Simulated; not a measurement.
# How well does each level of theory give the band gap of pyrite PtSb2?

Reference value: 0.11 eV (measured, low temperature, zero-point motion not removed; as tabulated in Saeed et al. (2013), arXiv:1402.4256).

Problem. What do LDA+SOC, PBE+SOC, PBEsol+SOC, r²SCAN+SOC give, and how far is each from the reference?

Solution. 
```json
[
 {"level (code)": "LDA+SOC", "value (eV)": "0.00", "difference (eV)": "-0.11"},
 {"level (code)": "PBE+SOC", "value (eV)": "0.00", "difference (eV)": "-0.11"},
 {"level (code)": "PBEsol+SOC", "value (eV)": "0.00", "difference (eV)": "-0.11"},
 {"level (code)": "r²SCAN+SOC", "value (eV)": "0.05 (indirect)", "difference (eV)": "-0.06"}
]
```

The reference is too small against the doubts on it for a ranking. No gap at all, against the measurement: LDA+SOC, PBE+SOC, PBEsol+SOC.

Semilocal Kohn–Sham gaps run low as a rule, and all computed gaps are for a static lattice, while measured ones hold electron–phonon shifts unless said otherwise. A gap of zero means that the bands touch or overlap; how far they overlap is not shown.  Values are at the measured cell (atoms relaxed with PBEsol). Cutoffs differ between the levels. The program's density-functional and Hartree–Fock values are scalar-relativistic unless marked +SOC, with PAW data made under PBE.

Differences are worked out from the printed values.

The program is an electronic-structure code.
